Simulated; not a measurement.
**AlSiH₅ (singlet): wave-function methods side by side at distance Al1–H4 along a hydrogen transfer = 2.276 Å, cc-pVDZ**

How much of the correlation energy of AlSiH₅ (singlet) does each wave-function method recover here?

Program: an electronic-structure code, Gaussian basis. Level of theory: cc-pVDZ, core rule «outside noble gas», up to 10 orbitals frozen. These are calculated values, not measurements.

The runs, in order: UHF; CCSD(T) on RHF; CCSD(T) on UHF; BCCD(T) on RHF; CISD; CCSDT(Q) on RHF; CCSDT(Q) on UHF; CASSCF and MRCISD+Q, 2 electrons in 2 orbitals; CASSCF and NEVPT2, 2 electrons in 2 orbitals; CASSCF and MRCISD+Q, 8 electrons in 8 orbitals; CASSCF and NEVPT2, 8 electrons in 8 orbitals.

6 further runs of the same task are left out: 5 that didn't finish, 1 set aside as unsound or not needed.

### Step 1. What is computed

The geometry derives from fragments relaxed apart (PBE0/def2-TZVP) and kept rigid, so it is no stationary point. A hydrogen atom is moved between rigid fragments.

7 atoms, charge 0, spin multiplicity 1.

Atoms are counted from 1 here; the program's logs count them from 0.

Bond lengths: Al1–H2 1.586 Å, Al1–H3 1.586 Å, H4–Si5 1.555 Å, Si5–H6 1.526 Å, Si5–H7 1.526 Å. Angles: H2–Al1–H3 120.0°, H4–Si5–H6 113.7°, H4–Si5–H7 113.7°, H6–Si5–H7 91.2°.

In the tables R marks a restricted determinant and U an unrestricted one; 'frontier' is the active space of 8 electrons in 8 orbitals; 'pair' is the active space of 2 electrons in 2 orbitals; energies count from the table's Hartree-Fock row.

### Step 2. UHF

in.yaml

```yaml
crystal:
  periodic: [false, false, false]
  atoms:
    - {symbol: Al, position_ang: [-1.950665, 0.029322, 0.000000]}
    - {symbol: H, position_ang: [-2.743588, 1.402706, 0.000000]}
    - {symbol: H, position_ang: [-2.743589, -1.344062, 0.000000]}
    - {symbol: H, position_ang: [0.325335, 0.029322, 0.000000]}
    - {symbol: Si, position_ang: [1.880335, 0.029322, 0.000000]}
    - {symbol: H, position_ang: [2.492516, -0.844962, 1.090012]}
    - {symbol: H, position_ang: [2.492515, -0.844962, -1.090012]}
basis:
  gaussian: {orbitals: cc-pVDZ}
magnetization: {spin_polarized: true, initial_magnetization: 0}
hamiltonian: {xc: hf}
output: {orbitals: {seedname: orbitals}}
```

Run with:

```console
$ dft run in.yaml --threads 1 --pin off --events-out ev --progress --plain --max-ram 2393MiB
```

What it wrote:

```text
Functional definition: HF
  name "HF"
  cite "Fock, Z. Phys. 61, 126 (1930) doi:10.1007/BF01340294"
  parent pbe
  exchange = exact_x
  correlation = 0
578 factors; integrals over basis functions are off by at most 1.2e-3 eV
mean field evaluation 1: about -14518.2596 eV, gradient 1.0e1 eV
mean field evaluation 2: about -14518.2617 eV, gradient 1.0e1 eV
mean field evaluation 4: about -14519.7611 eV, gradient 1.1e0 eV
mean field evaluation 8: about -14519.7899 eV, gradient 4.9e-3 eV
mean field evaluation 16: about -14520.6630 eV, gradient 9.2e-3 eV
mean field evaluation 32: about -14520.1677 eV, gradient 1.6e0 eV
mean field evaluation 64: about -14520.5902 eV, gradient 1.0e0 eV
mean field -14520.66298733 eV, -533.6245223256 hartree, gradient 2.2e-5 eV, S^2 0.904457; 3 other end points of the search recorded, 0 dependent functions left out
reference -14520.66298733 eV, -533.6245223256 hartree; 16, 16 occupied and 45, 45 virtual orbitals, 578 factors
Total energy: -14520.66298733 eV, -533.6245223256 hartree
```

Run time: 0.66 s. Hardware: 1 thread of AMD EPYC 9R45, shared host.

From the report: ⟨S²⟩ of the determinant 0.904 (pure singlet: 0.00). The determinant is far from a pure spin state, so its energy mixes those of several spin states (harmless only where they are near-degenerate, as at dissociation).

The unrestricted solution breaks the spin symmetry, so the restricted determinant is unstable here.

### Step 3. CCSD(T) on RHF

Changes to in.yaml since step 2:

```diff
@@ -12,4 +12,3 @@
   gaussian: {orbitals: cc-pVDZ}
-magnetization: {spin_polarized: true, initial_magnetization: 0}
-hamiltonian: {xc: hf}
-output: {orbitals: {seedname: orbitals}}
+magnetization: {spin_polarized: false}
+correlation: {method: ccsd_t, electrons: outside_noble_gas}
```

Launched as before.

What it wrote (excerpt; [...] marks lines left out):

```text
Functional definition: HF
  name "HF"
  cite "Fock, Z. Phys. 61, 126 (1930) doi:10.1007/BF01340294"
  parent pbe
[...]
578 factors; integrals over basis functions are off by at most 1.2e-3 eV
[...]
mean field -14519.78987625 eV, -533.5924360850 hartree, gradient 1.4e-6 eV, S^2 0.000000; 1 other end points of the search recorded, 0 dependent functions left out; unrestricted orbitals would lower it
10 core orbitals not correlated: weight in the atoms' cores, before any rotation towards them, 1.000 or more for the frozen orbitals, at most 0.000 for the correlated occupied ones
reference -14519.78987625 eV, -533.5924360850 hartree; 6, 6 occupied and 45, 45 virtual orbitals, 578 factors
second order -5.09478443 eV of doubles, -0.00000000 eV of singles
cycle   1  -6.01831647 eV  change   -9.2e-1 eV  update   1.1e-1
[...]
cycle  13  -6.51835667 eV  change   -1.0e-5 eV  update   4.3e-6
perturbative correction -0.26362826 eV, -0.0096881599 hartree
Total energy: -14526.57186118 eV, -533.8416694342 hartree
```

Run time: 0.63 s. Hardware: 1 thread of AMD EPYC 9R45, shared host.

From the report: correlation -6.7820 eV; T1 0.041; largest double amplitude 0.26.

### Step 4. CCSD(T) on UHF

Changes to in.yaml since step 3:

```diff
@@ -12,3 +12,3 @@
   gaussian: {orbitals: cc-pVDZ}
-magnetization: {spin_polarized: false}
+magnetization: {spin_polarized: true, initial_magnetization: 0}
 correlation: {method: ccsd_t, electrons: outside_noble_gas}
```

The command is unchanged.

What it wrote (excerpt; [...] marks lines left out):

```text
Functional definition: HF
  name "HF"
  cite "Fock, Z. Phys. 61, 126 (1930) doi:10.1007/BF01340294"
  parent pbe
[...]
578 factors; integrals over basis functions are off by at most 1.2e-3 eV
[...]
mean field -14520.66298733 eV, -533.6245223256 hartree, gradient 1.0e-6 eV, S^2 0.904457; 11 other end points of the search recorded, 0 dependent functions left out
determinant -14520.66298733 eV, -533.6245223256 hartree, with singles and doubles -14526.32680965 eV, -533.8326639565 hartree
determinant -14519.42006548 eV, -533.5788457899 hartree, with singles and doubles -14525.07344868 eV, -533.7866037907 hartree
determinant -14519.78987625 eV, -533.5924360850 hartree, with singles and doubles -14526.30679943 eV, -533.8319285945 hartree
determinant -14520.66298733 eV, -533.6245223256 hartree, with singles and doubles -14526.34992292 eV, -533.8335133536 hartree
determinant -14519.78987625 eV, -533.5924360850 hartree, with singles and doubles -14526.30823394 eV, -533.8319813121 hartree
10 core orbitals not correlated: weight in the atoms' cores, before any rotation towards them, 1.000 or more for the frozen orbitals, at most 0.000 for the correlated occupied ones
reference -14520.66298733 eV, -533.6245223256 hartree; 6, 6 occupied and 45, 45 virtual orbitals, 578 factors
second order -4.32868628 eV of doubles, -0.00000000 eV of singles
cycle   1  -5.68692955 eV  change    6.0e-6 eV  update   4.5e-6
perturbative correction -0.14579147 eV, -0.0053577376 hartree
Total energy: -14526.49570835 eV, -533.8388708694 hartree
```

It took 4.9 s on 1 thread of AMD EPYC 9R45, shared host.

From the report: ⟨S²⟩ of the determinant 0.904 (pure singlet: 0.00); correlation -5.8327 eV; T1 0.045; largest double amplitude 0.12. The determinant is far from a pure spin state, so its energy mixes those of several spin states (harmless only where they are near-degenerate, as at dissociation).

### Step 5. BCCD(T) on RHF

Changes to in.yaml since step 4:

```diff
@@ -12,3 +12,3 @@
   gaussian: {orbitals: cc-pVDZ}
-magnetization: {spin_polarized: true, initial_magnetization: 0}
-correlation: {method: ccsd_t, electrons: outside_noble_gas}
+magnetization: {spin_polarized: false}
+correlation: {method: bccd_t, electrons: outside_noble_gas}
```

Same command.

What it wrote (excerpt; [...] marks lines left out):

```text
Functional definition: HF
  name "HF"
  cite "Fock, Z. Phys. 61, 126 (1930) doi:10.1007/BF01340294"
  parent pbe
[...]
578 factors; integrals over basis functions are off by at most 1.2e-3 eV
[...]
mean field -14519.78987625 eV, -533.5924360850 hartree, gradient 1.4e-6 eV, S^2 0.000000; 1 other end points of the search recorded, 0 dependent functions left out; unrestricted orbitals would lower it
10 core orbitals not correlated: weight in the atoms' cores, before any rotation towards them, 1.000 or more for the frozen orbitals, at most 0.000 for the correlated occupied ones
reference -14519.78987625 eV, -533.5924360850 hartree; 6, 6 occupied and 45, 45 virtual orbitals, 578 factors
second order -5.09478443 eV of doubles, -0.00000000 eV of singles
cycle   1  -6.04274068 eV  change   -9.5e-1 eV  update   1.1e-1
[...]
cycle  13  -6.50610832 eV  change   -1.2e-5 eV  update   5.2e-6
perturbative correction -0.26638791 eV, -0.0097895752 hartree
Total energy: -14526.56237248 eV, -533.8413207310 hartree
```

It took 0.81 s on 1 thread of AMD EPYC 9R45, shared host.

From the report: correlation -6.7725 eV; largest double amplitude 0.26.

### Step 6. CISD

Changes to in.yaml since step 5:

```diff
@@ -12,3 +12,2 @@
   gaussian: {orbitals: cc-pVDZ}
-magnetization: {spin_polarized: false}
-correlation: {method: bccd_t, electrons: outside_noble_gas}
+correlation: {active_space: {ras: {orbitals: [6, 0, 45], electrons: 12, max_holes: 2, max_particles: 2}, fixed_orbitals: true}}
```

The command is unchanged.

What it wrote:

```text
Functional definition: HF
  name "HF"
  cite "Fock, Z. Phys. 61, 126 (1930) doi:10.1007/BF01340294"
  parent pbe
  exchange = exact_x
  correlation = 0
578 factors; integrals over basis functions are off by at most 1.2e-3 eV
mean field evaluation 1: about -14518.2596 eV, gradient 1.4e1 eV
mean field evaluation 2: about -14518.2617 eV, gradient 1.4e1 eV
mean field evaluation 4: about -14519.7611 eV, gradient 1.6e0 eV
mean field evaluation 8: about -14519.7899 eV, gradient 1.2e-3 eV
mean field evaluation 16: about -14519.4425 eV, gradient 4.2e0 eV
mean field -14519.78987625 eV, -533.5924360850 hartree, gradient 1.4e-6 eV, S^2 0.000000; 1 other end points of the search recorded, 0 dependent functions left out
reference -14519.78987625 eV, -533.5924360850 hartree; 16, 16 occupied and 45, 45 virtual orbitals, 578 factors
state -14525.56711120 eV, -533.8047455536 hartree
Total energy: -14525.56711120 eV, -533.8047455536 hartree
```

Wall time 1.1 s (1 thread of AMD EPYC 9R45, shared host).

From the report: 53,881 determinants.

### Step 7. CCSDT(Q) on RHF

Changes to in.yaml since step 6:

```diff
@@ -12,2 +12,3 @@
   gaussian: {orbitals: cc-pVDZ}
-correlation: {active_space: {ras: {orbitals: [6, 0, 45], electrons: 12, max_holes: 2, max_particles: 2}, fixed_orbitals: true}}
+magnetization: {spin_polarized: false}
+correlation: {method: ccsdt_q, electrons: outside_noble_gas}
```

Same command.

What it wrote (excerpt; [...] marks lines left out):

```text
Functional definition: HF
  name "HF"
  cite "Fock, Z. Phys. 61, 126 (1930) doi:10.1007/BF01340294"
  parent pbe
[...]
1165 factors; integrals over basis functions are off by at most 2.2e-7 eV
[...]
mean field -14519.78992724 eV, -533.5924379588 hartree, gradient 1.4e-6 eV, S^2 0.000000; 1 other end points of the search recorded, 0 dependent functions left out; unrestricted orbitals would lower it
10 core orbitals not correlated: weight in the atoms' cores, before any rotation towards them, 1.000 or more for the frozen orbitals, at most 0.000 for the correlated occupied ones
reference -14519.78992724 eV, -533.5924379588 hartree; 6, 6 occupied and 45, 45 virtual orbitals, 1165 factors
second order -5.09487259 eV of doubles, -0.00000000 eV of singles
cycle   1  -6.01832557 eV  change   -9.2e-1 eV  update   1.1e-1
[...]
cycle  20  -6.84317440 eV  change   -2.6e-8 eV  update   5.0e-7
perturbative correction -0.02531556 eV, -0.0009303297 hartree
Total energy: -14526.65841720 eV, -533.8448503094 hartree
```

Wall time 10 s (1 thread of AMD EPYC 9R45, shared host); peak memory 0.38 GiB.

From the report: correlation -6.8685 eV; T1 0.051; largest double amplitude 0.37.

### Step 8. CCSDT(Q) on UHF

Changes to in.yaml since step 7:

```diff
@@ -12,3 +12,3 @@
   gaussian: {orbitals: cc-pVDZ}
-magnetization: {spin_polarized: false}
+magnetization: {spin_polarized: true, initial_magnetization: 0}
 correlation: {method: ccsdt_q, electrons: outside_noble_gas}
```

Same command.

What it wrote (excerpt; [...] marks lines left out):

```text
Functional definition: HF
  name "HF"
  cite "Fock, Z. Phys. 61, 126 (1930) doi:10.1007/BF01340294"
  parent pbe
[...]
1165 factors; integrals over basis functions are off by at most 2.2e-7 eV
[...]
mean field -14520.66305419 eV, -533.6245247824 hartree, gradient 1.2e-6 eV, S^2 0.904459; 11 other end points of the search recorded, 0 dependent functions left out
determinant -14520.66305419 eV, -533.6245247824 hartree, with singles and doubles -14526.32686287 eV, -533.8326659125 hartree
determinant -14519.42013248 eV, -533.5788482521 hartree, with singles and doubles -14525.07349977 eV, -533.7866056681 hartree
determinant -14519.78992724 eV, -533.5924379588 hartree, with singles and doubles -14526.30685345 eV, -533.8319305800 hartree
determinant -14520.66305419 eV, -533.6245247824 hartree, with singles and doubles -14526.34997597 eV, -533.8335153031 hartree
determinant -14519.78992724 eV, -533.5924379588 hartree, with singles and doubles -14526.30828689 eV, -533.8319832578 hartree
10 core orbitals not correlated: weight in the atoms' cores, before any rotation towards them, 1.000 or more for the frozen orbitals, at most 0.000 for the correlated occupied ones
reference -14520.66305419 eV, -533.6245247824 hartree; 6, 6 occupied and 45, 45 virtual orbitals, 1165 factors
second order -4.32874926 eV of doubles, -0.00000000 eV of singles
cycle   1  -5.23945601 eV  change   -9.1e-1 eV  update   8.6e-2
[...]
cycle  27  -5.96026204 eV  change   -5.1e-7 eV  update   3.4e-7
perturbative correction -0.03129208 eV, -0.0011499627 hartree
Total energy: -14526.65460831 eV, -533.8447103352 hartree
```

Wall time 45 s (1 thread of AMD EPYC 9R45, shared host); peak memory 0.72 GiB.

From the report: ⟨S²⟩ of the determinant 0.904 (pure singlet: 0.00); correlation -5.9916 eV; T1 0.095; largest double amplitude 0.46. The determinant is far from a pure spin state, so its energy mixes those of several spin states (harmless only where they are near-degenerate, as at dissociation).

(Part 1 of 2 ends here.)
